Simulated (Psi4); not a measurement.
# r2SCAN/aug-cc-pVTZ run of PN (phosphorus nitride)

What is the vertical singlet–triplet gap of PN (phosphorus nitride) at r2SCAN/aug-cc-pVTZ? 

The results are computed with Psi4 1.11.

**Experimental background.**

From NIST CCCBDB, for the gas: dipole moment 2.75 D.

How close the calculation comes is told below.

**1. The molecule**

PN: 2 atoms, total charge 0, spin state singlet. As SMILES, `N#P`. The bond length is the measured one.

Bond lengths: N1–P2 1.491 Å.

**2. Energy and forces at r2SCAN/aug-cc-pVTZ**

job.json reads:

```json
{
  "schema_name": "qcschema_input",
  "schema_version": 1,
  "molecule": {
    "schema_name": "qcschema_molecule",
    "schema_version": 2,
    "symbols": ["N", "P"],
    "geometry": [0.0, 0.0, 0.0, 0.0, 0.0, 2.81732843],
    "molecular_charge": 0,
    "molecular_multiplicity": 1,
    "fix_symmetry": "c1"
  },
  "driver": "gradient",
  "model": {
    "method": "r2scan",
    "basis": "aug-cc-pVTZ"
  },
  "keywords": {
    "puream": true,
    "e_convergence": 1e-09,
    "d_convergence": 1e-08,
    "scf_type": "pk",
    "dft_radial_points": 99,
    "dft_spherical_points": 590,
    "scf_properties": ["WIBERG_LOWDIN_INDICES", "DIPOLE", "MAYER_INDICES"]
  }
}
```

Launch:

```console
$ psi4 --qcschema job.json -n 1 --memory 1600MB
```

stdout:

```text
[...]
  Running in c1 symmetry.
[...]
  Nuclear repulsion =   37.269350240433290
[...]
  Multiplicity = 1
[...]
  Nalpha       = 11
  Nbeta        = 11
[...]
    Number of basis functions: 96
[...]
   @RKS iter   1:  -395.55742597463654    3.64861e-02   1.04578e-02 DIIS/ADIIS
[...]
   @RKS iter  12:  -396.04077974745121   -2.27374e-13   7.88759e-10 DIIS
[...]
    Orbital Energies [Eh]
    ---------------------
    Doubly Occupied:
       1A    -76.821741     2A    -14.202237     3A     -6.521083
       4A     -4.666042     5A     -4.666042     6A     -4.660270
       7A     -0.821056     8A     -0.469331     9A     -0.317364
      10A     -0.317364    11A     -0.298360
[...]
  @RKS Final Energy:  -396.04077974745121
   => Energetics <=
    Nuclear Repulsion Energy =             37.2693502404332904
    One-Electron Energy =                -619.9542268024720215
    Two-Electron Energy =                 216.6240611848061235
    DFT Exchange-Correlation Energy =     -29.9799643702185890
    Empirical Dispersion Energy =           0.0000000000000000
    VV10 Nonlocal Energy =                  0.0000000000000000
    Total Energy =                       -396.0407797474512108
[...]
 Multipole Moments:
 ------------------------------------------------------------------------------------
     Multipole            Electronic (a.u.)      Nuclear  (a.u.)        Total (a.u.)
 ------------------------------------------------------------------------------------
 L = 1.  Multiply by 2.5417464519 to convert [e a0] to [Debye]
 Dipole X            :          0.0000000            0.0000000            0.0000000
 Dipole Y            :         -0.0000000            0.0000000           -0.0000000
 Dipole Z            :          1.4955762           -0.4240837            1.0714924
 Magnitude           :                                                    1.0714924
[...]
  -Total Gradient:
     Atom            X                  Y                   Z
    ------   -----------------  -----------------  -----------------
       1       -0.000000000000     0.000000000000     0.001487992550
       2        0.000000000000    -0.000000000000    -0.001796950002
[...]
```

The result, in JSON:

```text
{
 "driver": "gradient",
 "model": {
  "method": "r2scan",
  "basis": "aug-cc-pVTZ"
 },
 "success": true,
 "return_result": [-7.195348764023418e-14, 3.015312013927398e-14, 0.0014879925502894187, 2.13317495692905e-13, -2.433479907100822e-13, -0.0017969500018162332],
 "properties": {
  "calcinfo_nbasis": 96,
  "calcinfo_nmo": 96,
  "calcinfo_nalpha": 11,
  "calcinfo_nbeta": 11,
  "calcinfo_natom": 2,
  "nuclear_repulsion_energy": 37.26935024043329,
  "return_energy": -396.0407797474512,
  "return_gradient": [-7.195348764023418e-14, 3.015312013927398e-14, 0.0014879925502894187, 2.13317495692905e-13, -2.433479907100822e-13, -0.0017969500018162332],
  "scf_one_electron_energy": -619.954226802472,
  "scf_two_electron_energy": 216.62406118480612,
  "scf_xc_energy": -29.97996437021859,
  "scf_dipole_moment": [8.840921938616488e-15, -2.150912574003072e-16, 1.0714924218367667],
  "scf_total_energy": -396.0407797474512,
  "scf_total_gradient": [-7.195348764023418e-14, 3.015312013927398e-14, 0.0014879925502894187, 2.13317495692905e-13, -2.433479907100822e-13, -0.0017969500018162332],
  "scf_iterations": 12
 }
}
```

Run time: 23 s. Hardware: 1 thread of Intel Xeon Platinum 8488C (Sapphire Rapids), shared host; peak memory 0.96 GiB.

**3. The triplet**

calc.inp reads:

```
memory 1.6 GB

molecule {
  0 3
  N      0.000000     0.000000     0.000000
  P      0.000000     0.000000     1.490866
  symmetry c1
  no_reorient
  no_com
}

set basis aug-cc-pVTZ
set reference uks
set puream true
set e_convergence 1e-09
set d_convergence 1e-08
set scf_type pk
set dft_radial_points 99
set dft_spherical_points 590
set maxiter 100

energy_value, wavefunction = gradient('r2scan', return_wfn=True)
oeprop(wavefunction, 'MULLIKEN_CHARGES', 'LOWDIN_CHARGES', 'WIBERG_LOWDIN_INDICES')
```

Launch:

```console
$ psi4 calc.inp calc.out -n 1
```

calc.out, shortened:

```text
[...]
  Running in c1 symmetry.
[...]
  Nuclear repulsion =   37.269350243650337
[...]
  Multiplicity = 3
[...]
  Nalpha       = 12
  Nbeta        = 10
[...]
    Number of basis functions: 96
[...]
   @UKS iter   1:  -395.47208748251342    1.21825e-01   9.71234e-03 ADIIS/DIIS
[...]
   @UKS iter  15:  -395.90068083736463   -5.45697e-12   8.69060e-09 DIIS
[...]
   @S^2 Observed:                2.026275034E+00
[...]
  @UKS Final Energy:  -395.90068083736463
   => Energetics <=
    Nuclear Repulsion Energy =             37.2693502436503366
    One-Electron Energy =                -619.4549513428496539
    Two-Electron Energy =                 216.2853608376769898
    DFT Exchange-Correlation Energy =     -30.0004405758423474
    Empirical Dispersion Energy =           0.0000000000000000
    VV10 Nonlocal Energy =                  0.0000000000000000
    Total Energy =                       -395.9006808373646322
[...]
 Multipole Moments:
 ------------------------------------------------------------------------------------
     Multipole            Electronic (a.u.)      Nuclear  (a.u.)        Total (a.u.)
 ------------------------------------------------------------------------------------
 L = 1.  Multiply by 2.5417464519 to convert [e a0] to [Debye]
 Dipole X            :         -0.0000000            0.0000000           -0.0000000
 Dipole Y            :         -0.0000000            0.0000000           -0.0000000
 Dipole Z            :        -41.8408080           42.2599264            0.4191185
 Magnitude           :                                                    0.4191185
[...]
  -Total Gradient:
     Atom            X                  Y                   Z
    ------   -----------------  -----------------  -----------------
       1       -0.000000000000     0.000000000000     0.062585661895
       2       -0.000000000002     0.000000000001    -0.062590334139
[...]
  Mulliken Charges: (a.u.)
   Center  Symbol    Alpha    Beta     Spin     Total
       1     N     4.29703  3.11183  1.18520 -0.40885
       2     P     7.70297  6.88817  0.81480  0.40885
   Total alpha = 12.00000, Total beta = 10.00000, Total charge = -0.00000
  Lowdin Charges: (a.u.)
   Center  Symbol    Alpha    Beta     Spin     Total
       1     N     4.28157  3.17392  1.10765 -0.45549
       2     P     7.71843  6.82608  0.89235  0.45549
  Total alpha = 12.00000, Total beta = 10.00000, Total charge = -0.00000
[...]
```

Wall time 32 s (1 thread of Intel Xeon Platinum 8488C (Sapphire Rapids), shared host); peak memory 0.95 GiB.

**4. Results**

Level: r2SCAN/aug-cc-pVTZ.

| quantity | value |
| --- | --- |
| singlet: total energy | -396.04078 Eh |
| singlet: dipole moment | 2.72 D |
| singlet: HOMO energy | -8.12 eV |
| singlet: LUMO energy | -3.23 eV |
| singlet: HOMO–LUMO gap | 4.89 eV |
| singlet: largest force on an atom | 0.092 eV/Å |
| triplet: total energy | -395.90068 Eh |
| triplet: dipole moment | 1.07 D |
| triplet: HOMO energy (highest over α and β) | -4.35 eV |
| triplet: ⟨S²⟩ | 2.026 |
| triplet: largest force on an atom | 3.219 eV/Å |
| vertical energy of the triplet above the singlet | 3.812 eV |

**Reading.** At this shape the triplet lies 3.81 eV (368 kJ/mol) above the singlet. At r2SCAN/aug-cc-pVTZ: The measured dipole moment is 2.75 D (NIST CCCBDB); the computed value is 0.03 D (1.0 %) too low.
